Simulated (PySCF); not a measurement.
# carbonyl fluoride (CF₂O): electronic excitations at several levels of theory, part 1 of 2

How much do the electronic excitations of carbonyl fluoride (CF₂O) (`O=C(F)F`) depend on the level of theory, and what does each level cost?

Computed with PySCF 2.14.0, with density-fitted response routines of our own, on a single molecule in the gas phase. Atoms are numbered from 0 throughout.

**What was measured.**

From NIST CCCBDB Release 22 (SRD 101), experimental dipoles, for the gas: dipole moment 0.95 D.

How close the calculation comes is told below.

### Step 1. The molecule as given

4 atoms, charge 0, multiplicity 1; geometry from: GFN2-xTB. The atoms were then displaced at random by about 0.01 Å, so the start is not that level's minimum.

Bonds of the start (Å): O0–C1 1.14, C1–F2 1.30, C1–F3 1.30.

### Step 2. Optimising the geometry at PBE0-D3(BJ)/def2-SVP

What the job is given:

```
{"job": {"xc": "PBE0", "basis": "def2-SVP", "d3": "d3bj", "grid": 1, "shake": 0.01, "kind": "geom"}, "charge": 0, "multiplicity": 1}
O     -0.297320     1.095510     0.808820
C     -0.029650     0.088920     0.354700
F      0.994090    -0.645770     0.683420
F     -0.629120    -0.564030    -0.590390
```

Launch:

```bash
$ OMP_NUM_THREADS=1 python probes_run.py task.json out
```

The driver reads the jobs from task.json and runs them one after another.

Standard output:

```text
step   0  E = -312.47060873  max force = 0.069429
step   1  E = -312.47382699  max force = 0.014865
step   2  E = -312.47399769  max force = 0.005424
step   3  E = -312.47400772  max force = 0.003326
step   4  E = -312.47410116  max force = 0.000633
step   5  E = -312.47409952  max force = 0.001078
step   6  E = -312.47410525  max force = 0.000316
optimisation converged
```

Run time: 4.1 s. Hardware: 1 thread of Arm Neoverse V2, shared host; peak memory 0.27 GiB.

Along the way:

```csv
step,energy from step 0 (eV),largest force component (eV/Å)
0,0.0000,3.5702
1,-0.0876,0.7644
2,-0.0922,0.2789
3,-0.0925,0.1710
4,-0.0950,0.0326
5,-0.0950,0.0554
6,-0.0951,0.0162
```

Distances of close pairs at the start and the end, largest changes first:

```csv
bond,before (Å),after (Å),change (Å)
O0–C1,1.136,1.171,+0.035
C1–F3,1.296,1.307,+0.011
C1–F2,1.302,1.307,+0.005
```

The end geometry stands in the next job.

```csv
at the end point,value
point group (found at 0.08 Å tolerance),C2v
"rotational constants (GHz, main isotopes)","11.895, 11.838, 5.933"
dipole moment (D),1.12
```

### Step 3. TDDFT and polarisability: PBE0/def2-SVPD

What the job is given:

```
{"job": {"kind": "uv", "xc": "PBE0", "basis": "def2-SVPD", "ip": true}, "charge": 0, "multiplicity": 1}
O     -0.347305     1.056812     0.793596
C     -0.062863     0.027963     0.311742
F      0.943714    -0.731039     0.656937
F     -0.698776    -0.562616    -0.664959
```

Method: TDDFT PBE0/def2-SVPD, vertical, gas phase, core orbitals frozen in the response.

Standard output:

```text
coarse grid: 4344 points
cycle   1  E = -312.2810384279  dE =  8.338e-01  |g| = 9.377e-01  |ddm| = 2.377e+00
cycle   2  E = -311.8490825595  dE =  4.320e-01  |g| = 1.810e+00  |ddm| = 1.969e+00
cycle   3  E = -312.4373450775  dE = -5.883e-01  |g| = 2.375e-01  |ddm| = 1.423e+00
cycle   4  E = -312.4465307316  dE = -9.186e-03  |g| = 6.697e-02  |ddm| = 1.918e-01
cycle   5  E = -312.4472529637  dE = -7.222e-04  |g| = 6.593e-03  |ddm| = 3.944e-02
cycle   6  E = -312.4472608252  dE = -7.862e-06  |g| = 1.259e-03  |ddm| = 5.268e-03
final grid: 45624 points
cycle   7  E = -312.4936775621  dE = -1.221e-06  |g| = 9.660e-03  |ddm| = 2.494e-02
cycle   8  E = -312.4936330314  dE =  4.453e-05  |g| = 1.833e-02  |ddm| = 1.895e-02
cycle   9  E = -312.4936941618  dE = -6.113e-05  |g| = 1.174e-03  |ddm| = 1.281e-02
cycle  10  E = -312.4936943837  dE = -2.219e-07  |g| = 4.273e-05  |ddm| = 6.991e-04
cycle  11  E = -312.4936943840  dE = -3.201e-10  |g| = 1.497e-05  |ddm| = 4.932e-05
converged SCF energy = -312.4936943840

Static polarisability (au): isotropic 18.141, principal 13.602 18.556 22.265

Singlet excitations
state   eV       nm        f      main configurations
  1   7.1635    173.1   0.00000   H->L 1.00
  2   9.2185    134.5   0.03088   H->L+1 0.98
  3  10.2236    121.3   0.17449   H-1->L 0.86
  4  10.3711    119.5   0.00722   H-1->L+1 0.97
  5  10.5204    117.9   0.00000   H-2->L 1.00
  6  10.7888    114.9   0.00824   H-3->L 0.98
  7  11.7014    106.0   0.00417   H-4->L 0.55, H->L+3 0.19, H-2->L+1 0.17
  8  11.7232    105.8   0.00000   H->L+4 0.71, H->L+3 0.28
  9  11.8394    104.7   0.02787   H->L+3 0.49, H->L+4 0.19, H-4->L 0.17
 10  11.9114    104.1   0.00458   H->L+2 0.89

Triplet excitations (Tamm-Dancoff, eV): 6.5907 7.1289 8.9684 9.8364
Vertical ionisation energy (delta-SCF) = 13.5164 eV
```

Run time: 4.8 s. Hardware: 1 thread of Arm Neoverse V2, shared host; peak memory 0.38 GiB.

The orbitals next to the gap, with their largest atomic shares:

```csv
orbital,eV,atoms
HOMO−3,-13.77,"O0 47 %, F3 21 %, F2 21 %"
HOMO−2,-13.47,"F2 46 %, F3 46 %"
HOMO−1,-11.73,"O0 57 %, C1 17 %, F3 13 %"
HOMO,-10.51,"O0 73 %, F3 10 %, F2 9 %"
LUMO,-0.64,"C1 42 %, O0 33 %, F2 12 %"
LUMO+1,0.19,"C1 57 %, F2 15 %, F3 15 %"
LUMO+2,2.49,"O0 40 %, F3 30 %, F2 30 %"
```

With each of the 10 states as a Gaussian band of 0.4 eV half-width at 1/e, the curve within the window shown has maxima at 135 nm (ε 1,300), 122 nm (ε 7,300), 105 nm (ε 1,500) L/(mol cm). Beyond the last state computed it falls off for lack of states. The curve at chosen wavelengths:

```
 nm  ε (L/mol/cm)
102           614
105          1452
109           558
112           295
116          1865
119          5430
123          6819
126          3479
130          1075
133          1177
137          1113
140           626
144           152
147            35
151             3
154             0
158             0
161             0
165             0
168             0
172             0
175             0
179             0
182             0
186             0
189             0
```

Ground-state properties from the same run:

```csv
property,computed,measured
dipole moment (D),1.11,0.95
polarisability (Å³),2.69,–
HOMO–LUMO gap (eV),9.86,–
−ε(HOMO) (eV),10.51,–
```

Measured: gas; NIST CCCBDB Release 22 (SRD 101), experimental dipoles.

### Step 4. Excited states and response: BHandHLYP/def2-SVPD

What the job is given:

```
{"job": {"kind": "uv", "xc": "BHandHLYP", "basis": "def2-SVPD", "ip": true}, "charge": 0, "multiplicity": 1}
O     -0.347305     1.056812     0.793596
C     -0.062863     0.027963     0.311742
F      0.943714    -0.731039     0.656937
F     -0.698776    -0.562616    -0.664959
```

With the program's defaults for keys left out, this is: TDDFT BHandHLYP/def2-SVPD, vertical, gas phase, core orbitals frozen in the response.

Standard output:

```text
coarse grid: 4344 points
cycle   1  E = -312.4572462254  dE =  8.598e-01  |g| = 9.546e-01  |ddm| = 2.324e+00
cycle   2  E = -312.3214890057  dE =  1.358e-01  |g| = 1.332e+00  |ddm| = 1.656e+00
cycle   3  E = -312.6287711327  dE = -3.073e-01  |g| = 1.396e-01  |ddm| = 1.048e+00
cycle   4  E = -312.6319666436  dE = -3.196e-03  |g| = 4.856e-02  |ddm| = 1.162e-01
cycle   5  E = -312.6323686930  dE = -4.020e-04  |g| = 7.188e-03  |ddm| = 3.366e-02
cycle   6  E = -312.6323817835  dE = -1.309e-05  |g| = 2.277e-03  |ddm| = 7.349e-03
cycle   7  E = -312.6323837215  dE = -1.938e-06  |g| = 5.044e-04  |ddm| = 3.877e-03
final grid: 45624 points
cycle   8  E = -312.6633192379  dE = -6.775e-06  |g| = 1.976e-03  |ddm| = 1.558e-02
cycle   9  E = -312.6633192147  dE =  2.318e-08  |g| = 2.119e-03  |ddm| = 2.559e-03
cycle  10  E = -312.6633199021  dE = -6.873e-07  |g| = 1.729e-04  |ddm| = 1.359e-03
cycle  11  E = -312.6633199060  dE = -3.946e-09  |g| = 1.544e-04  |ddm| = 2.269e-04
cycle  12  E = -312.6633199102  dE = -4.163e-09  |g| = 2.340e-05  |ddm| = 1.198e-04
cycle  13  E = -312.6633199104  dE = -1.584e-10  |g| = 7.223e-06  |ddm| = 2.697e-05
converged SCF energy = -312.6633199104

Static polarisability (au): isotropic 17.410, principal 13.151 17.593 21.486

Singlet excitations
state   eV       nm        f      main configurations
  1   7.3458    168.8   0.00000   H->L+1 0.98
  2   9.9992    124.0   0.03841   H->L 0.93
  3  10.4363    118.8   0.19552   H-1->L+1 0.88
  4  10.8806    113.9   0.01239   H-1->L 0.92
  5  11.3766    109.0   0.01139   H-3->L+1 0.96
  6  11.6604    106.3   0.00000   H-2->L+1 0.98
  7  12.4133     99.9   0.00000   H->L+4 0.96
  8  12.5056     99.1   0.01146   H->L+3 0.85
  9  12.7106     97.5   0.00359   H->L+2 0.83
 10  12.8020     96.8   0.00905   H-4->L+1 0.58, H-2->L 0.28

Triplet excitations (Tamm-Dancoff, eV): 6.8188 7.0909 9.7047 10.3105
Vertical ionisation energy (delta-SCF) = 13.5162 eV
```

Wall time 6.8 s (1 thread of Arm Neoverse V2, shared host); peak memory 0.38 GiB.

Key values: HOMO -12.38 eV, LUMO 0.60 eV; lowest singlet 7.35 eV.

### Step 5. Excited states and response: CAM-B3LYP/def2-SVPD

What the job is given:

```
{"job": {"kind": "uv", "xc": "CAM-B3LYP", "basis": "def2-SVPD", "ip": true}, "charge": 0, "multiplicity": 1}
O     -0.347305     1.056812     0.793596
C     -0.062863     0.027963     0.311742
F      0.943714    -0.731039     0.656937
F     -0.698776    -0.562616    -0.664959
```

Level: TDDFT CAM-B3LYP/def2-SVPD, vertical, gas phase, core orbitals frozen in the response.

Standard output:

```text
coarse grid: 4344 points
cycle   1  E = -312.4730273798  dE =  8.622e-01  |g| = 1.010e+00  |ddm| = 2.325e+00
cycle   2  E = -312.2326211374  dE =  2.404e-01  |g| = 1.590e+00  |ddm| = 1.861e+00
cycle   3  E = -312.6650406675  dE = -4.324e-01  |g| = 1.728e-01  |ddm| = 1.210e+00
cycle   4  E = -312.6695898818  dE = -4.549e-03  |g| = 6.011e-02  |ddm| = 1.358e-01
cycle   5  E = -312.6701684580  dE = -5.786e-04  |g| = 8.494e-03  |ddm| = 3.811e-02
cycle   6  E = -312.6701828726  dE = -1.441e-05  |g| = 2.484e-03  |ddm| = 7.701e-03
cycle   7  E = -312.6701846364  dE = -1.764e-06  |g| = 5.236e-04  |ddm| = 3.690e-03
final grid: 45624 points
cycle   8  E = -312.7180275927  dE = -1.248e-05  |g| = 2.921e-03  |ddm| = 2.112e-02
cycle   9  E = -312.7180270965  dE =  4.962e-07  |g| = 3.488e-03  |ddm| = 3.768e-03
cycle  10  E = -312.7180289441  dE = -1.848e-06  |g| = 2.988e-04  |ddm| = 2.176e-03
cycle  11  E = -312.7180289562  dE = -1.205e-08  |g| = 1.916e-04  |ddm| = 3.256e-04
cycle  12  E = -312.7180289622  dE = -6.026e-09  |g| = 3.860e-05  |ddm| = 1.414e-04
cycle  13  E = -312.7180289626  dE = -3.445e-10  |g| = 6.298e-06  |ddm| = 3.603e-05
converged SCF energy = -312.7180289626

Static polarisability (au): isotropic 18.267, principal 13.712 18.634 22.454

Singlet excitations
state   eV       nm        f      main configurations
  1   7.1027    174.6   0.00000   H->L 0.99
  2   9.2349    134.3   0.03135   H->L+1 0.94
  3  10.1417    122.3   0.18058   H-1->L 0.87
  4  10.3342    120.0   0.00736   H-1->L+1 0.94
  5  10.6361    116.6   0.00000   H-2->L 0.99
  6  10.8374    114.4   0.00890   H-3->L 0.98
  7  11.6653    106.3   0.00000   H->L+4 0.97
  8  11.7275    105.7   0.00072   H->L+3 0.39, H-4->L 0.31, H-2->L+1 0.24
  9  11.8588    104.6   0.02935   H->L+3 0.45, H-4->L 0.31, H->L+5 0.11
 10  11.9791    103.5   0.00233   H->L+2 0.83, H->L+6 0.09

Triplet excitations (Tamm-Dancoff, eV): 6.5736 7.1159 8.9706 9.9168
Vertical ionisation energy (delta-SCF) = 13.7065 eV
```

Run time: 8.1 s. Hardware: 1 thread of Arm Neoverse V2, shared host; peak memory 0.38 GiB.

In short: HOMO -12.07 eV, LUMO 0.56 eV; lowest singlet 7.10 eV.

### Step 6. Ultraviolet spectrum: wB97X-D/def2-SVPD

What the job is given:

```
{"job": {"kind": "uv", "xc": "wB97X-D", "basis": "def2-SVPD", "ip": true}, "charge": 0, "multiplicity": 1}
O     -0.347305     1.056812     0.793596
C     -0.062863     0.027963     0.311742
F      0.943714    -0.731039     0.656937
F     -0.698776    -0.562616    -0.664959
```

Level: TDDFT wB97X-D/def2-SVPD, vertical, gas phase, core orbitals frozen in the response.

Standard output:

```text
coarse grid: 4344 points
cycle   1  E = -312.4631658669  dE =  8.522e-01  |g| = 1.014e+00  |ddm| = 2.326e+00
cycle   2  E = -312.3114490056  dE =  1.517e-01  |g| = 1.436e+00  |ddm| = 1.764e+00
cycle   3  E = -312.6601226282  dE = -3.487e-01  |g| = 1.445e-01  |ddm| = 1.092e+00
cycle   4  E = -312.6633613738  dE = -3.239e-03  |g| = 5.287e-02  |ddm| = 1.162e-01
cycle   5  E = -312.6638227509  dE = -4.614e-04  |g| = 8.979e-03  |ddm| = 3.887e-02
cycle   6  E = -312.6638418763  dE = -1.913e-05  |g| = 2.625e-03  |ddm| = 1.071e-02
cycle   7  E = -312.6638441121  dE = -2.236e-06  |g| = 4.766e-04  |ddm| = 4.698e-03
final grid: 45624 points
cycle   8  E = -312.7082609372  dE = -6.343e-05  |g| = 6.722e-03  |ddm| = 7.461e-02
cycle   9  E = -312.7082590823  dE =  1.855e-06  |g| = 8.066e-03  |ddm| = 1.322e-02
cycle  10  E = -312.7082691540  dE = -1.007e-05  |g| = 8.865e-04  |ddm| = 4.708e-03
cycle  11  E = -312.7082692781  dE = -1.241e-07  |g| = 3.925e-04  |ddm| = 1.048e-03
cycle  12  E = -312.7082693103  dE = -3.220e-08  |g| = 1.298e-04  |ddm| = 5.155e-04
cycle  13  E = -312.7082693138  dE = -3.486e-09  |g| = 1.427e-05  |ddm| = 1.346e-04
cycle  14  E = -312.7082693139  dE = -1.373e-10  |g| = 3.631e-06  |ddm| = 3.255e-05
converged SCF energy = -312.7082693139

Static polarisability (au): isotropic 18.227, principal 13.741 18.580 22.360

Singlet excitations
state   eV       nm        f      main configurations
  1   7.1753    172.8   0.00000   H->L 0.99
  2   9.5469    129.9   0.03416   H->L+1 0.93
  3  10.2397    121.1   0.18788   H-1->L 0.88
  4  10.6372    116.6   0.00715   H-1->L+1 0.89
  5  10.6637    116.3   0.00000   H-2->L 0.99
  6  10.8747    114.0   0.01083   H-3->L 0.95
  7  11.8844    104.3   0.01914   H-4->L 0.74, H-2->L+1 0.15
  8  11.9974    103.3   0.00000   H->L+4 0.98
  9  12.0508    102.9   0.03686   H->L+3 0.75, H->L+5 0.13
 10  12.2256    101.4   0.00004   H->L+2 0.84, H->L+6 0.10

Triplet excitations (Tamm-Dancoff, eV): 6.6820 7.2708 9.3082 10.0234
Vertical ionisation energy (delta-SCF) = 13.6116 eV
```

Wall time 5.5 s (1 thread of Arm Neoverse V2, shared host); peak memory 0.38 GiB.

In short: HOMO -12.49 eV, LUMO 1.30 eV; lowest singlet 7.18 eV.

### Step 7. Ultraviolet spectrum: LC-wPBE/def2-SVPD

What the job is given:

```
{"job": {"kind": "uv", "xc": "LC-wPBE", "basis": "def2-SVPD", "ip": true}, "charge": 0, "multiplicity": 1}
O     -0.347305     1.056812     0.793596
C     -0.062863     0.027963     0.311742
F      0.943714    -0.731039     0.656937
F     -0.698776    -0.562616    -0.664959
```

Level: TDDFT LC-wPBE/def2-SVPD, vertical, gas phase, core orbitals frozen in the response.

Standard output:

```text
coarse grid: 4344 points
cycle   1  E = -312.3553810494  dE =  8.740e-01  |g| = 1.039e+00  |ddm| = 2.299e+00
cycle   2  E = -312.2696976687  dE =  8.568e-02  |g| = 1.340e+00  |ddm| = 1.712e+00
cycle   3  E = -312.5654463038  dE = -2.957e-01  |g| = 1.240e-01  |ddm| = 1.016e+00
cycle   4  E = -312.5677987632  dE = -2.352e-03  |g| = 5.122e-02  |ddm| = 9.929e-02
cycle   5  E = -312.5682428436  dE = -4.441e-04  |g| = 9.727e-03  |ddm| = 3.878e-02
cycle   6  E = -312.5682759034  dE = -3.306e-05  |g| = 2.694e-03  |ddm| = 1.267e-02
cycle   7  E = -312.5682792927  dE = -3.389e-06  |g| = 6.226e-04  |ddm| = 5.471e-03
final grid: 45624 points
cycle   8  E = -312.6288360652  dE = -2.153e-05  |g| = 1.039e-02  |ddm| = 2.938e-02
cycle   9  E = -312.6288328302  dE =  3.235e-06  |g| = 1.091e-02  |ddm| = 1.109e-02
cycle  10  E = -312.6288496497  dE = -1.682e-05  |g| = 4.665e-04  |ddm| = 5.801e-03
cycle  11  E = -312.6288496796  dE = -2.994e-08  |g| = 2.383e-04  |ddm| = 4.575e-04
cycle  12  E = -312.6288496902  dE = -1.054e-08  |g| = 7.801e-05  |ddm| = 2.078e-04
cycle  13  E = -312.6288496915  dE = -1.293e-09  |g| = 9.216e-06  |ddm| = 7.215e-05
cycle  14  E = -312.6288496915  dE = -7.333e-11  |g| = 2.129e-06  |ddm| = 2.284e-05
converged SCF energy = -312.6288496915

Static polarisability (au): isotropic 18.197, principal 13.636 18.541 22.414

Singlet excitations
state   eV       nm        f      main configurations
  1   7.1220    174.1   0.00000   H->L+1 0.99
  2   9.7029    127.8   0.03170   H->L 0.87
  3  10.2045    121.5   0.18989   H-1->L+1 0.89
  4  10.6667    116.2   0.00000   H-2->L+1 0.99
  5  10.7755    115.1   0.00211   H-1->L 0.71, H-3->L+1 0.17
  6  10.9242    113.5   0.01351   H-3->L+1 0.82, H-1->L 0.15
  7  11.8888    104.3   0.02079   H-4->L+1 0.74, H-2->L 0.17
  8  12.1126    102.4   0.00000   H->L+4 0.96
  9  12.1771    101.8   0.05803   H->L+3 0.66, H->L+5 0.10
 10  12.4167     99.9   0.00008   H->L+2 0.77, H->L+6 0.14

Triplet excitations (Tamm-Dancoff, eV): 6.5636 7.1106 9.3911 9.9846
Vertical ionisation energy (delta-SCF) = 13.7328 eV
```

Run time: 7.5 s. Hardware: 1 thread of Arm Neoverse V2, shared host; peak memory 0.38 GiB.

In short: HOMO -13.39 eV, LUMO 1.83 eV; lowest singlet 7.12 eV.

### Step 8. Excited states and response: PBE0/6-31G*

What the job is given:

```
{"job": {"kind": "uv", "xc": "PBE0", "basis": "6-31G*"}, "charge": 0, "multiplicity": 1}
O     -0.347305     1.056812     0.793596
C     -0.062863     0.027963     0.311742
F      0.943714    -0.731039     0.656937
F     -0.698776    -0.562616    -0.664959
```

Method: TDDFT PBE0/6-31G*, vertical, gas phase, core orbitals frozen in the response.

Standard output:

```text
coarse grid: 4344 points
cycle   1  E = -312.5258982868  dE =  8.533e-01  |g| = 9.875e-01  |ddm| = 2.205e+00
cycle   2  E = -312.1013855123  dE =  4.245e-01  |g| = 1.824e+00  |ddm| = 1.558e+00
cycle   3  E = -312.6967396265  dE = -5.954e-01  |g| = 2.513e-01  |ddm| = 1.126e+00
cycle   4  E = -312.7070398583  dE = -1.030e-02  |g| = 6.350e-02  |ddm| = 1.868e-01
cycle   5  E = -312.7077071674  dE = -6.673e-04  |g| = 6.506e-03  |ddm| = 3.465e-02
cycle   6  E = -312.7077154126  dE = -8.245e-06  |g| = 2.020e-03  |ddm| = 5.318e-03
final grid: 45624 points
cycle   7  E = -312.7025939401  dE =  3.405e-06  |g| = 1.029e-02  |ddm| = 1.227e-02
cycle   8  E = -312.7025490062  dE =  4.493e-05  |g| = 1.870e-02  |ddm| = 1.642e-02
cycle   9  E = -312.7026127183  dE = -6.371e-05  |g| = 1.420e-03  |ddm| = 1.104e-02
cycle  10  E = -312.7026130325  dE = -3.142e-07  |g| = 1.186e-04  |ddm| = 8.166e-04
cycle  11  E = -312.7026130351  dE = -2.635e-09  |g| = 3.324e-05  |ddm| = 9.423e-05
cycle  12  E = -312.7026130353  dE = -2.231e-10  |g| = 2.787e-06  |ddm| = 2.389e-05
converged SCF energy = -312.7026130353

Static polarisability (au): isotropic 13.023, principal 8.654 13.008 17.407

Singlet excitations
state   eV       nm        f      main configurations
  1   7.2222    171.7   0.00000   H->L 1.00
  2  10.4615    118.5   0.15113   H-1->L 0.89, H->L+2 0.08
  3  10.5218    117.8   0.00000   H-2->L 1.00
  4  10.8298    114.5   0.00629   H-3->L 0.99
  5  10.9883    112.8   0.00960   H->L+1 0.91, H-4->L 0.08
  6  11.9993    103.3   0.06206   H-4->L 0.82, H-2->L+1 0.08
  7  12.1049    102.4   0.01199   H-1->L+1 0.98
  8  13.1144     94.5   0.01355   H-5->L 0.99
  9  14.0218     88.4   0.00032   H-4->L+1 0.98
 10  14.0476     88.3   0.13371   H-2->L+1 0.88

Triplet excitations (Tamm-Dancoff, eV): 6.6352 7.1681 9.9377 10.2910
```

Run time: 1.6 s. Hardware: 1 thread of Arm Neoverse V2, shared host; peak memory 0.38 GiB.

Key values: HOMO -9.92 eV, LUMO 0.02 eV; lowest singlet 7.22 eV.

### Step 9. TDDFT and polarisability: PBE0/def2-SVP

What the job is given:

```
{"job": {"kind": "uv", "xc": "PBE0", "basis": "def2-SVP"}, "charge": 0, "multiplicity": 1}
O     -0.347305     1.056812     0.793596
C     -0.062863     0.027963     0.311742
F      0.943714    -0.731039     0.656937
F     -0.698776    -0.562616    -0.664959
```

With the program's defaults for keys left out, this is: TDDFT PBE0/def2-SVP, vertical, gas phase, core orbitals frozen in the response.

Standard output:

```text
coarse grid: 4344 points
cycle   1  E = -312.2416544561  dE =  8.290e-01  |g| = 9.953e-01  |ddm| = 2.267e+00
cycle   2  E = -311.8029058440  dE =  4.387e-01  |g| = 1.846e+00  |ddm| = 1.760e+00
cycle   3  E = -312.4148361169  dE = -6.119e-01  |g| = 2.578e-01  |ddm| = 1.255e+00
cycle   4  E = -312.4258406042  dE = -1.100e-02  |g| = 6.534e-02  |ddm| = 1.975e-01
cycle   5  E = -312.4265444737  dE = -7.039e-04  |g| = 6.450e-03  |ddm| = 3.688e-02
cycle   6  E = -312.4265526264  dE = -8.153e-06  |g| = 1.729e-03  |ddm| = 5.610e-03
final grid: 45624 points
cycle   7  E = -312.4729853230  dE =  8.129e-07  |g| = 1.031e-02  |ddm| = 1.288e-02
cycle   8  E = -312.4729366997  dE =  4.862e-05  |g| = 1.921e-02  |ddm| = 1.795e-02
cycle   9  E = -312.4730043233  dE = -6.762e-05  |g| = 1.205e-03  |ddm| = 1.210e-02
cycle  10  E = -312.4730045481  dE = -2.247e-07  |g| = 1.484e-04  |ddm| = 7.389e-04
cycle  11  E = -312.4730045520  dE = -3.916e-09  |g| = 2.868e-05  |ddm| = 1.265e-04
cycle  12  E = -312.4730045522  dE = -1.692e-10  |g| = 3.207e-06  |ddm| = 2.418e-05
converged SCF energy = -312.4730045522

Static polarisability (au): isotropic 12.336, principal 8.055 12.308 16.645

Singlet excitations
state   eV       nm        f      main configurations
  1   7.2231    171.6   0.00000   H->L 1.00
  2  10.5151    117.9   0.15832   H-1->L 0.89, H->L+2 0.09
  3  10.5638    117.4   0.00000   H-2->L 1.00
  4  10.7673    115.1   0.01855   H->L+1 0.95
  5  10.8252    114.5   0.00708   H-3->L 0.99
  6  11.8917    104.3   0.01857   H-1->L+1 0.99
  7  12.0212    103.1   0.06174   H-4->L 0.86
  8  13.0562     95.0   0.01466   H-5->L 0.99
  9  13.8203     89.7   0.14626   H-2->L+1 0.90
 10  13.8897     89.3   0.00006   H-4->L+1 0.98

Triplet excitations (Tamm-Dancoff, eV): 6.6241 7.1518 9.8700 10.2871
```

Wall time 1.6 s (1 thread of Arm Neoverse V2, shared host); peak memory 0.38 GiB.

In short: HOMO -10.17 eV, LUMO -0.22 eV; lowest singlet 7.22 eV.

(Continued in part 2 of 2.)
